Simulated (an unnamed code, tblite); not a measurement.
2H MoSe2, band gap

Reference value: 1.09 eV (measured, room temperature, no zero-point or thermal correction, bulk 2H; as tabulated in Bastos et al. (2019), arXiv:1903.08112).

| level (code) | value (eV) | cell (Å³/atom) | difference (eV) |
|---|---|---|---|
| GFN2-xTB (tblite) | 0.85 | 20.68 | -0.24 |
| IPEA1-xTB (tblite) | 1.65 | 19.76 | +0.56 |
| LDA+SOC (unnamed code) | 0.76 (indirect) | 20.18 | -0.33 |
| PBE+SOC (unnamed code) | 0.81 (indirect) | 20.18 | -0.28 |
| PBEsol+SOC (unnamed code) | 0.78 (indirect) | 20.18 | -0.31 |
| HSE06+SOC (unnamed code) | 1.30 (indirect) | 20.18 | +0.21 |

Leaving aside GFN2-xTB (doubt noted below), IPEA1-xTB (doubt noted below): Once the reference is moved by up to 0.15 eV (a margin picked here for doubts on the reference and the settings, and for temperature and zero-point motion) and values within 0.03 eV count as equal, the nearest can be HSE06+SOC (+0.21 eV), PBE+SOC (-0.28 eV) or PBEsol+SOC (-0.31 eV).

Density-functional gaps are differences of (generalised) Kohn–Sham levels of a static lattice; semilocal ones lie below quasiparticle gaps as a rule. Measured gaps hold zero-point and thermal shifts unless a correction is named. Spin–orbit coupling is included only where a level's name says +SOC; with heavier elements it mostly lowers gaps and can invert bands.  GFN2-xTB, IPEA1-xTB: the gap is read on the k mesh or supercell of the run alone and can be too large. GFN2-xTB: the method was fitted mainly to molecules. IPEA1-xTB: this parameter set was refitted to ionisation energies, not structures. Values are at the measured cell; GFN2-xTB at the level's own equilibrium cell; IPEA1-xTB at the level's own equilibrium cell. Cutoffs and k meshes differ between the levels. The unnamed code's density-functional and Hartree–Fock values are scalar-relativistic unless marked +SOC, with PAW data made under PBE.

Differences are worked out from the printed values.

The unnamed code is a program for electronic structure.
